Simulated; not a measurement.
# SiNHF (quartet): PBE, r2SCAN, PBE0, B3LYP, wB97M-V over vertical spin and charge gaps, cc-pVDZ, part 2 of 3

Gaussian basis; cc-pVDZ, all electrons in the functionals.

## 14. PBE0, charge 0, sextet

Contents of in.yaml:

```yaml
crystal:
  periodic: [false, false, false]
  atoms:
    - {symbol: F, position_ang: [0.072839, -0.480480, 1.191357]}
    - {symbol: N, position_ang: [0.078200, -0.504380, -1.538768]}
    - {symbol: Si, position_ang: [-0.125489, 0.523752, -0.037976]}
    - {symbol: H, position_ang: [1.037026, 1.471534, -0.014144]}
basis:
  gaussian: {orbitals: cc-pVDZ}
magnetization: {spin_polarized: true, initial_magnetization: 5}
hamiltonian: {xc: {name: PBE0}}
output: {forces: true, orbitals: {seedname: orbitals}}
```

Command:

```console
dft run in.yaml --threads 1 --pin off --events-out ev --progress --plain --max-ram 2560MiB --backend cpu
```

Output:

```text
Functional definition: PBE0
  name "PBE0"
  cite "Adamo & Barone, J. Chem. Phys. 110, 6158 (1999) doi:10.1063/1.478522"
  cite "Perdew, Burke & Ernzerhof, Phys. Rev. Lett. 77, 3865 (1996) doi:10.1103/PhysRevLett.77.3865"
  parent pbe
  parameter a = 0.25
  parameter kappa = 0.804
  parameter beta = 0.06672455060314922
  exchange = (1 - a)*pbe_x(kappa = kappa, mu = beta*pi^2/3) + a*exact_x
  correlation = pbe_c(beta = beta)
492 factors; integrals over basis functions are off by at most 1.0e-3 eV
mean field evaluation 1: about -12080.7863 eV, gradient 1.8e1 eV
mean field evaluation 2: about -12071.6918 eV, gradient 5.1e1 eV
mean field evaluation 4: about -12082.2839 eV, gradient 1.5e0 eV
mean field evaluation 8: about -12082.4691 eV, gradient 2.0e-1 eV
mean field evaluation 16: about -12082.4768 eV, gradient 8.0e-3 eV
mean field evaluation 32: about -12082.1556 eV, gradient 3.1e0 eV
mean field -12082.47680480 eV, -444.0228327793 hartree, gradient 2.1e-5 eV, S^2 8.758465; 2 other end points of the search recorded, 0 dependent functions left out
the calculation of the forces begins
reference -12082.47682873 eV, -444.0228336589 hartree; 18, 13 occupied and 33, 38 virtual orbitals, 492 factors
Total energy: -12082.47682873 eV, -444.0228336589 hartree
Atom 0 at     0.072839    -0.480480     1.191357 Å, force     0.865083    -3.301528     0.763926 eV/Å
Atom 1 at     0.078200    -0.504380    -1.538768 Å, force     1.220952    -4.308537    -3.276664 eV/Å
Atom 2 at    -0.125489     0.523752    -0.037976 Å, force    -2.874778     7.475959     2.714206 eV/Å
Atom 3 at     1.037026     1.471534    -0.014144 Å, force     0.788743     0.134106    -0.201469 eV/Å
Dipole moment:     0.188545    -0.251201    -0.547899 e Å
```

Run time: 2.2 s. Hardware: 1 thread of AMD EPYC 7R13, shared host.

From the report: ⟨S²⟩ of the determinant 8.758 (pure sextet: 8.75).

From charge 0, quartet: +167.5 kcal/mol.

## 15. PBE0, charge 1, triplet

Changes to in.yaml since step 14:

```diff
@@ -9,4 +9,5 @@
   gaussian: {orbitals: cc-pVDZ}
-magnetization: {spin_polarized: true, initial_magnetization: 5}
+total_charge: 1
+magnetization: {spin_polarized: true, initial_magnetization: 2}
 hamiltonian: {xc: {name: PBE0}}
-output: {forces: true, orbitals: {seedname: orbitals}}
+output: {orbitals: {seedname: orbitals}}
```

The command is unchanged.

Output, cut to the lines that bear on the results:

```text
Functional definition: PBE0
  name "PBE0"
  cite "Adamo & Barone, J. Chem. Phys. 110, 6158 (1999) doi:10.1063/1.478522"
  cite "Perdew, Burke & Ernzerhof, Phys. Rev. Lett. 77, 3865 (1996) doi:10.1103/PhysRevLett.77.3865"
  parent pbe
[...]
492 factors; integrals over basis functions are off by at most 1.0e-3 eV
[...]
mean field -12080.54429652 eV, -443.9518144101 hartree, gradient 4.5e-5 eV, S^2 2.046752; 2 other end points of the search recorded, 0 dependent functions left out
reference -12080.54431437 eV, -443.9518150661 hartree; 16, 14 occupied and 35, 37 virtual orbitals, 492 factors
Total energy: -12080.54431437 eV, -443.9518150661 hartree
```

Run time: 1.7 s. Hardware: 1 thread of AMD EPYC 7R13, shared host.

From the report: ⟨S²⟩ of the determinant 2.047 (pure triplet: 2.00).

From charge 0, quartet: +212.1 kcal/mol.

## 16. PBE0, charge 1, quintet

Changes to in.yaml since step 15:

```diff
@@ -10,4 +10,4 @@
 total_charge: 1
-magnetization: {spin_polarized: true, initial_magnetization: 2}
+magnetization: {spin_polarized: true, initial_magnetization: 4}
 hamiltonian: {xc: {name: PBE0}}
-output: {orbitals: {seedname: orbitals}}
+output: {forces: true, orbitals: {seedname: orbitals}}
```

The command is unchanged.

Output:

```text
Functional definition: PBE0
  name "PBE0"
  cite "Adamo & Barone, J. Chem. Phys. 110, 6158 (1999) doi:10.1063/1.478522"
  cite "Perdew, Burke & Ernzerhof, Phys. Rev. Lett. 77, 3865 (1996) doi:10.1103/PhysRevLett.77.3865"
  parent pbe
  parameter a = 0.25
  parameter kappa = 0.804
  parameter beta = 0.06672455060314922
  exchange = (1 - a)*pbe_x(kappa = kappa, mu = beta*pi^2/3) + a*exact_x
  correlation = pbe_c(beta = beta)
492 factors; integrals over basis functions are off by at most 1.0e-3 eV
mean field evaluation 1: about -12070.5744 eV, gradient 4.8e1 eV
mean field evaluation 2: about -11980.1658 eV, gradient 1.5e2 eV
mean field evaluation 4: about -12077.6717 eV, gradient 1.0e1 eV
mean field evaluation 8: about -12078.4810 eV, gradient 5.8e-1 eV
mean field evaluation 16: about -12078.4850 eV, gradient 6.3e-4 eV
mean field -12078.48497468 eV, -443.8761357283 hartree, gradient 5.7e-5 eV, S^2 6.009696; 0 other end points of the search recorded, 0 dependent functions left out
the calculation of the forces begins
reference -12078.48499302 eV, -443.8761364024 hartree; 17, 13 occupied and 34, 38 virtual orbitals, 492 factors
Total energy: -12078.48499302 eV, -443.8761364024 hartree
Atom 0 at     0.072839    -0.480480     1.191357 Å, force     0.186620    -0.714565     0.103157 eV/Å
Atom 1 at     0.078200    -0.504380    -1.538768 Å, force     0.877998    -1.989459    -2.599001 eV/Å
Atom 2 at    -0.125489     0.523752    -0.037976 Å, force    -1.861910     2.521229     2.977855 eV/Å
Atom 3 at     1.037026     1.471534    -0.014144 Å, force     0.797292     0.182794    -0.482010 eV/Å
Dipole moment:     0.062542     0.345278    -0.680033 e Å
```

It took 1.4 s on 1 thread of AMD EPYC 7R13, shared host.

From the report: ⟨S²⟩ of the determinant 6.010 (pure quintet: 6.00).

From charge 0, quartet: +259.5 kcal/mol.

## 17. B3LYP, charge 0, quartet

Changes to in.yaml since step 16:

```diff
@@ -9,5 +9,3 @@
   gaussian: {orbitals: cc-pVDZ}
-total_charge: 1
-magnetization: {spin_polarized: true, initial_magnetization: 4}
-hamiltonian: {xc: {name: PBE0}}
-output: {forces: true, orbitals: {seedname: orbitals}}
+magnetization: {spin_polarized: true, initial_magnetization: 3}
+hamiltonian: {xc: {name: B3LYP}}
```

Launched as before.

Output, cut to the lines that bear on the results:

```text
Functional definition: B3LYP
  name "B3LYP"
  cite "Stephens, Devlin, Chabalowski & Frisch, J. Phys. Chem. 98, 11623 (1994) doi:10.1021/j100096a001"
  cite "Becke, Phys. Rev. A 38, 3098 (1988) doi:10.1103/PhysRevA.38.3098"
  cite "Lee, Yang & Parr, Phys. Rev. B 37, 785 (1988) doi:10.1103/PhysRevB.37.785"
  cite "Vosko, Wilk & Nusair, Can. J. Phys. 58, 1200 (1980) doi:10.1139/p80-159"
[...]
492 factors; integrals over basis functions are off by at most 1.0e-3 eV
[...]
mean field -12097.78791408 eV, -444.5855056671 hartree, gradient 4.5e-5 eV, S^2 3.756407; 0 other end points of the search recorded, 0 dependent functions left out
reference -12097.78809115 eV, -444.5855121745 hartree; 17, 14 occupied and 34, 37 virtual orbitals, 492 factors
Total energy: -12097.78809115 eV, -444.5855121745 hartree
```

Wall time 1.3 s (1 thread of AMD EPYC 7R13, shared host).

From the report: ⟨S²⟩ of the determinant 3.756 (pure quartet: 3.75).

## 18. B3LYP, charge 0, doublet

Changes to in.yaml since step 17:

```diff
@@ -9,3 +9,3 @@
   gaussian: {orbitals: cc-pVDZ}
-magnetization: {spin_polarized: true, initial_magnetization: 3}
+magnetization: {spin_polarized: true, initial_magnetization: 1}
 hamiltonian: {xc: {name: B3LYP}}
```

Launched as before.

Output, cut to the lines that bear on the results:

```text
Functional definition: B3LYP
  name "B3LYP"
  cite "Stephens, Devlin, Chabalowski & Frisch, J. Phys. Chem. 98, 11623 (1994) doi:10.1021/j100096a001"
  cite "Becke, Phys. Rev. A 38, 3098 (1988) doi:10.1103/PhysRevA.38.3098"
  cite "Lee, Yang & Parr, Phys. Rev. B 37, 785 (1988) doi:10.1103/PhysRevB.37.785"
  cite "Vosko, Wilk & Nusair, Can. J. Phys. 58, 1200 (1980) doi:10.1139/p80-159"
[...]
492 factors; integrals over basis functions are off by at most 1.0e-3 eV
[...]
mean field -12098.37663244 eV, -444.6071406679 hartree, gradient 7.8e-5 eV, S^2 1.319635; 4 other end points of the search recorded, 0 dependent functions left out
reference -12098.37680822 eV, -444.6071471278 hartree; 16, 15 occupied and 35, 36 virtual orbitals, 492 factors
Total energy: -12098.37680822 eV, -444.6071471278 hartree
```

Wall time 3.6 s (1 thread of AMD EPYC 7R13, shared host).

From the report: ⟨S²⟩ of the determinant 1.320 (pure doublet: 0.75). The determinant is far from a pure spin state, so its energy mixes those of several spin states (harmless only where they are near-degenerate, as at dissociation).

From charge 0, quartet: -13.6 kcal/mol.

## 19. B3LYP, charge 0, sextet

Changes to in.yaml since step 18:

```diff
@@ -9,3 +9,3 @@
   gaussian: {orbitals: cc-pVDZ}
-magnetization: {spin_polarized: true, initial_magnetization: 1}
+magnetization: {spin_polarized: true, initial_magnetization: 5}
 hamiltonian: {xc: {name: B3LYP}}
```

Same command.

Output, cut to the lines that bear on the results:

```text
Functional definition: B3LYP
  name "B3LYP"
  cite "Stephens, Devlin, Chabalowski & Frisch, J. Phys. Chem. 98, 11623 (1994) doi:10.1021/j100096a001"
  cite "Becke, Phys. Rev. A 38, 3098 (1988) doi:10.1103/PhysRevA.38.3098"
  cite "Lee, Yang & Parr, Phys. Rev. B 37, 785 (1988) doi:10.1103/PhysRevB.37.785"
  cite "Vosko, Wilk & Nusair, Can. J. Phys. 58, 1200 (1980) doi:10.1139/p80-159"
[...]
492 factors; integrals over basis functions are off by at most 1.0e-3 eV
[...]
mean field -12090.35569595 eV, -444.3123766888 hartree, gradient 2.3e-5 eV, S^2 8.758186; 3 other end points of the search recorded, 0 dependent functions left out
reference -12090.35589067 eV, -444.3123838444 hartree; 18, 13 occupied and 33, 38 virtual orbitals, 492 factors
Total energy: -12090.35589067 eV, -444.3123838444 hartree
```

It took 2.2 s on 1 thread of AMD EPYC 7R13, shared host.

From the report: ⟨S²⟩ of the determinant 8.758 (pure sextet: 8.75).

From charge 0, quartet: +171.4 kcal/mol.

## 20. B3LYP, charge 1, triplet

Changes to in.yaml since step 19:

```diff
@@ -9,3 +9,4 @@
   gaussian: {orbitals: cc-pVDZ}
-magnetization: {spin_polarized: true, initial_magnetization: 5}
+total_charge: 1
+magnetization: {spin_polarized: true, initial_magnetization: 2}
 hamiltonian: {xc: {name: B3LYP}}
```

Same command.

Output, cut to the lines that bear on the results:

```text
Functional definition: B3LYP
  name "B3LYP"
  cite "Stephens, Devlin, Chabalowski & Frisch, J. Phys. Chem. 98, 11623 (1994) doi:10.1021/j100096a001"
  cite "Becke, Phys. Rev. A 38, 3098 (1988) doi:10.1103/PhysRevA.38.3098"
  cite "Lee, Yang & Parr, Phys. Rev. B 37, 785 (1988) doi:10.1103/PhysRevB.37.785"
  cite "Vosko, Wilk & Nusair, Can. J. Phys. 58, 1200 (1980) doi:10.1139/p80-159"
[...]
492 factors; integrals over basis functions are off by at most 1.0e-3 eV
[...]
mean field -12088.67847340 eV, -444.2507398967 hartree, gradient 7.5e-5 eV, S^2 2.039322; 2 other end points of the search recorded, 0 dependent functions left out
reference -12088.67863811 eV, -444.2507459498 hartree; 16, 14 occupied and 35, 37 virtual orbitals, 492 factors
Total energy: -12088.67863811 eV, -444.2507459498 hartree
```

Wall time 1.6 s (1 thread of AMD EPYC 7R13, shared host).

From the report: ⟨S²⟩ of the determinant 2.039 (pure triplet: 2.00).

From charge 0, quartet: +210.1 kcal/mol.

## 21. B3LYP, charge 1, quintet

Changes to in.yaml since step 20:

```diff
@@ -10,3 +10,3 @@
 total_charge: 1
-magnetization: {spin_polarized: true, initial_magnetization: 2}
+magnetization: {spin_polarized: true, initial_magnetization: 4}
 hamiltonian: {xc: {name: B3LYP}}
```

Same command.

Output, cut to the lines that bear on the results:

```text
Functional definition: B3LYP
  name "B3LYP"
  cite "Stephens, Devlin, Chabalowski & Frisch, J. Phys. Chem. 98, 11623 (1994) doi:10.1021/j100096a001"
  cite "Becke, Phys. Rev. A 38, 3098 (1988) doi:10.1103/PhysRevA.38.3098"
  cite "Lee, Yang & Parr, Phys. Rev. B 37, 785 (1988) doi:10.1103/PhysRevB.37.785"
  cite "Vosko, Wilk & Nusair, Can. J. Phys. 58, 1200 (1980) doi:10.1139/p80-159"
[...]
492 factors; integrals over basis functions are off by at most 1.0e-3 eV
[...]
mean field -12086.47323980 eV, -444.1696990569 hartree, gradient 2.6e-5 eV, S^2 6.009665; 0 other end points of the search recorded, 0 dependent functions left out
reference -12086.47340036 eV, -444.1697049572 hartree; 17, 13 occupied and 34, 38 virtual orbitals, 492 factors
Total energy: -12086.47340036 eV, -444.1697049572 hartree
```

Wall time 1.1 s (1 thread of AMD EPYC 7R13, shared host).

From the report: ⟨S²⟩ of the determinant 6.010 (pure quintet: 6.00).

From charge 0, quartet: +260.9 kcal/mol.

## 22. wB97M-V, charge 0, quartet

Changes to in.yaml since step 21:

```diff
@@ -9,4 +9,4 @@
   gaussian: {orbitals: cc-pVDZ}
-total_charge: 1
-magnetization: {spin_polarized: true, initial_magnetization: 4}
-hamiltonian: {xc: {name: B3LYP}}
+magnetization: {spin_polarized: true, initial_magnetization: 3}
+hamiltonian: {xc: {name: wB97M-V}}
+output: {forces: true, orbitals: {seedname: orbitals}}
```

Launched as before.

Output:

```text
Functional definition: wB97M-V
  name "wB97M-V"
  cite "Mardirossian & Head-Gordon, J. Chem. Phys. 144, 214110 (2016) doi:10.1063/1.4952647"
  cite "Becke, J. Chem. Phys. 107, 8554 (1997) doi:10.1063/1.475007"
  cite "Vydrov & Van Voorhis, J. Chem. Phys. 133, 244103 (2010) doi:10.1063/1.3521275"
  # Of w^i u^j: cxij and so on, Table III.
  parameter omega = 0.3/bohr
  parameter cx = 0.15
  parameter cx01 = 1.007
  parameter cx10 = 0.259
  parameter css00 = 0.443
  parameter css04 = -1.437
  parameter css10 = -4.535
  parameter css20 = -3.390
  parameter css43 = 4.278
  parameter cos00 = 1.000
  parameter cos10 = 1.358
  parameter cos20 = 2.924
  parameter cos21 = -8.812
  parameter cos60 = -1.390
  parameter cos61 = 9.142
  parameter b = 6.0
  parameter c = 0.01
  gx(w, u) = 1 - cx + cx01*u + cx10*w
  gss(w, u) = css00 + css04*u^4 + css10*w + css20*w^2 + css43*w^4*u^3
  gos(w, u) = cos00 + cos10*w + (cos20 + cos21*u)*w^2 + (cos60 + cos61*u)*w^6
  exchange = spin_sum(e_x_unif_sr(omega)*gx(b97_w, b97_u_x)) + cx*exact_x_sr(omega) + exact_x_lr(omega)
  correlation = spin_sum(e_c_pw_mod_same_spin*gss(b97_w, b97_u_same))
      + integral(e_c_pw_mod_opposite_spin*gos(b97_w_opposite, b97_u_opposite)) + vv10(b, c)
492 factors; integrals over basis functions are off by at most 1.0e-3 eV
135 factors; integrals over basis functions are off by at most 9.8e-6 eV
mean field evaluation 1: about -12093.9102 eV, gradient 2.0e1 eV
mean field evaluation 2: about -12094.0774 eV, gradient 2.2e1 eV
mean field evaluation 4: about -12095.5192 eV, gradient 1.0e0 eV
mean field evaluation 8: about -12095.5852 eV, gradient 1.2e-1 eV
mean field evaluation 16: about -12095.5870 eV, gradient 2.1e-3 eV
mean field -12095.58695947 eV, -444.5046220772 hartree, gradient 7.0e-5 eV, S^2 3.756989; 0 other end points of the search recorded, 0 dependent functions left out
the calculation of the forces begins
reference -12095.58698825 eV, -444.5046231348 hartree; 17, 14 occupied and 34, 37 virtual orbitals, 492 factors
Total energy: -12095.58698825 eV, -444.5046231348 hartree
Atom 0 at     0.072839    -0.480480     1.191357 Å, force     0.275474    -1.183644     1.459448 eV/Å
Atom 1 at     0.078200    -0.504380    -1.538768 Å, force     0.092394    -0.323314    -0.474978 eV/Å
Atom 2 at    -0.125489     0.523752    -0.037976 Å, force    -0.544624     1.423942    -0.994372 eV/Å
Atom 3 at     1.037026     1.471534    -0.014144 Å, force     0.176756     0.083016     0.009902 eV/Å
Dipole moment:    -0.114706     0.293335     0.002164 e Å
```

Wall time 6 s (1 thread of AMD EPYC 7R13, shared host).

From the report: ⟨S²⟩ of the determinant 3.757 (pure quartet: 3.75).

## 23. wB97M-V, charge 0, doublet

Changes to in.yaml since step 22:

```diff
@@ -9,3 +9,3 @@
   gaussian: {orbitals: cc-pVDZ}
-magnetization: {spin_polarized: true, initial_magnetization: 3}
+magnetization: {spin_polarized: true, initial_magnetization: 1}
 hamiltonian: {xc: {name: wB97M-V}}
```

Launched as before.

Output:

```text
Functional definition: wB97M-V
  name "wB97M-V"
  cite "Mardirossian & Head-Gordon, J. Chem. Phys. 144, 214110 (2016) doi:10.1063/1.4952647"
  cite "Becke, J. Chem. Phys. 107, 8554 (1997) doi:10.1063/1.475007"
  cite "Vydrov & Van Voorhis, J. Chem. Phys. 133, 244103 (2010) doi:10.1063/1.3521275"
  # Of w^i u^j: cxij and so on, Table III.
  parameter omega = 0.3/bohr
  parameter cx = 0.15
  parameter cx01 = 1.007
  parameter cx10 = 0.259
  parameter css00 = 0.443
  parameter css04 = -1.437
  parameter css10 = -4.535
  parameter css20 = -3.390
  parameter css43 = 4.278
  parameter cos00 = 1.000
  parameter cos10 = 1.358
  parameter cos20 = 2.924
  parameter cos21 = -8.812
  parameter cos60 = -1.390
  parameter cos61 = 9.142
  parameter b = 6.0
  parameter c = 0.01
  gx(w, u) = 1 - cx + cx01*u + cx10*w
  gss(w, u) = css00 + css04*u^4 + css10*w + css20*w^2 + css43*w^4*u^3
  gos(w, u) = cos00 + cos10*w + (cos20 + cos21*u)*w^2 + (cos60 + cos61*u)*w^6
  exchange = spin_sum(e_x_unif_sr(omega)*gx(b97_w, b97_u_x)) + cx*exact_x_sr(omega) + exact_x_lr(omega)
  correlation = spin_sum(e_c_pw_mod_same_spin*gss(b97_w, b97_u_same))
      + integral(e_c_pw_mod_opposite_spin*gos(b97_w_opposite, b97_u_opposite)) + vv10(b, c)
492 factors; integrals over basis functions are off by at most 1.0e-3 eV
135 factors; integrals over basis functions are off by at most 9.8e-6 eV
mean field evaluation 1: about -12090.1238 eV, gradient 3.2e1 eV
mean field evaluation 2: about -12081.5953 eV, gradient 5.1e1 eV
mean field evaluation 4: about -12095.6337 eV, gradient 4.2e0 eV
mean field evaluation 8: about -12095.8692 eV, gradient 8.0e-1 eV
mean field evaluation 16: about -12096.1384 eV, gradient 6.5e-4 eV
mean field evaluation 32: about -12096.1384 eV, gradient 1.2e-2 eV
mean field -12096.13838073 eV, -444.5248864348 hartree, gradient 1.9e-5 eV, S^2 1.355363; 3 other end points of the search recorded, 0 dependent functions left out
the calculation of the forces begins
reference -12096.13840989 eV, -444.5248875064 hartree; 16, 15 occupied and 35, 36 virtual orbitals, 492 factors
Total energy: -12096.13840989 eV, -444.5248875064 hartree
Atom 0 at     0.072839    -0.480480     1.191357 Å, force    -0.128517    -0.876160     1.705842 eV/Å
Atom 1 at     0.078200    -0.504380    -1.538768 Å, force    -0.584542     1.255984     1.294857 eV/Å
Atom 2 at    -0.125489     0.523752    -0.037976 Å, force     1.045407    -0.666264    -3.094716 eV/Å
Atom 3 at     1.037026     1.471534    -0.014144 Å, force    -0.332348     0.286441     0.094018 eV/Å
Dipole moment:    -0.093368     0.443633     0.158743 e Å
```

Wall time 9 s (1 thread of AMD EPYC 7R13, shared host).

From the report: ⟨S²⟩ of the determinant 1.355 (pure doublet: 0.75). The determinant is far from a pure spin state, so its energy mixes those of several spin states (harmless only where they are near-degenerate, as at dissociation).

From charge 0, quartet: -12.7 kcal/mol.

## 24. wB97M-V, charge 0, sextet

Changes to in.yaml since step 23:

```diff
@@ -9,3 +9,3 @@
   gaussian: {orbitals: cc-pVDZ}
-magnetization: {spin_polarized: true, initial_magnetization: 1}
+magnetization: {spin_polarized: true, initial_magnetization: 5}
 hamiltonian: {xc: {name: wB97M-V}}
```

The command is unchanged.

Output:

```text
Functional definition: wB97M-V
  name "wB97M-V"
  cite "Mardirossian & Head-Gordon, J. Chem. Phys. 144, 214110 (2016) doi:10.1063/1.4952647"
  cite "Becke, J. Chem. Phys. 107, 8554 (1997) doi:10.1063/1.475007"
  cite "Vydrov & Van Voorhis, J. Chem. Phys. 133, 244103 (2010) doi:10.1063/1.3521275"
  # Of w^i u^j: cxij and so on, Table III.
  parameter omega = 0.3/bohr
  parameter cx = 0.15
  parameter cx01 = 1.007
  parameter cx10 = 0.259
  parameter css00 = 0.443
  parameter css04 = -1.437
  parameter css10 = -4.535
  parameter css20 = -3.390
  parameter css43 = 4.278
  parameter cos00 = 1.000
  parameter cos10 = 1.358
  parameter cos20 = 2.924
  parameter cos21 = -8.812
  parameter cos60 = -1.390
  parameter cos61 = 9.142
  parameter b = 6.0
  parameter c = 0.01
  gx(w, u) = 1 - cx + cx01*u + cx10*w
  gss(w, u) = css00 + css04*u^4 + css10*w + css20*w^2 + css43*w^4*u^3
  gos(w, u) = cos00 + cos10*w + (cos20 + cos21*u)*w^2 + (cos60 + cos61*u)*w^6
  exchange = spin_sum(e_x_unif_sr(omega)*gx(b97_w, b97_u_x)) + cx*exact_x_sr(omega) + exact_x_lr(omega)
  correlation = spin_sum(e_c_pw_mod_same_spin*gss(b97_w, b97_u_same))
      + integral(e_c_pw_mod_opposite_spin*gos(b97_w_opposite, b97_u_opposite)) + vv10(b, c)
492 factors; integrals over basis functions are off by at most 1.0e-3 eV
135 factors; integrals over basis functions are off by at most 9.8e-6 eV
mean field evaluation 1: about -12086.0706 eV, gradient 1.9e1 eV
mean field evaluation 2: about -12085.0080 eV, gradient 2.9e1 eV
mean field evaluation 4: about -12087.8270 eV, gradient 1.1e0 eV
mean field evaluation 8: about -12087.9826 eV, gradient 3.2e-1 eV
mean field evaluation 16: about -12088.0307 eV, gradient 9.1e-2 eV
mean field evaluation 32: about -12088.0332 eV, gradient 5.5e-5 eV
mean field -12088.03319535 eV, -444.2270263658 hartree, gradient 2.4e-5 eV, S^2 8.757723; 2 other end points of the search recorded, 0 dependent functions left out
the calculation of the forces begins
reference -12088.03322603 eV, -444.2270274934 hartree; 18, 13 occupied and 33, 38 virtual orbitals, 492 factors
Total energy: -12088.03322603 eV, -444.2270274934 hartree
Atom 0 at     0.072839    -0.480480     1.191357 Å, force     0.855550    -3.213289     0.666662 eV/Å
Atom 1 at     0.078200    -0.504380    -1.538768 Å, force     1.256818    -4.708123    -3.820086 eV/Å
Atom 2 at    -0.125489     0.523752    -0.037976 Å, force    -2.784487     7.850914     3.301854 eV/Å
Atom 3 at     1.037026     1.471534    -0.014144 Å, force     0.672119     0.070498    -0.148430 eV/Å
Dipole moment:     0.168145    -0.277564    -0.590595 e Å
```

Wall time 9.5 s (1 thread of AMD EPYC 7R13, shared host).

From the report: ⟨S²⟩ of the determinant 8.758 (pure sextet: 8.75).

From charge 0, quartet: +174.2 kcal/mol.

(Part 2 of 3 ends here.)
